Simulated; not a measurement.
## fcc Cu

Method: PBE (plane waves, PAW).

Run with plane-wave cutoff 500 eV, 3×3×3 k mesh, Fermi–Dirac smearing 0.1 eV, cell of 256 sites, scalar-relativistic PAW data made under PBE.

Cell: relaxed at this level.

| Property | Value |
|---|---|
| vacancy formation energy | 1.09 eV |
| vacancy formation energy before relaxation | 1.13 eV |

Measured, for comparison: vacancy formation energy 1.35 ± 0.07 eV (midpoint of the printed range, monovacancy, our sources range from 1.05 to 1.35; as tabulated in Mehl and Papaconstantopoulos (1996), arXiv:mtrl-th/9602003). Computed (rounded) less measured: vacancy formation energy not scored (sources differ).

Note: energies are extrapolated to zero smearing, and mesh and cell size move such values by some hundredths of an eV or more.

Static lattice: no zero-point or thermal effects.

The program is a first-principles code.
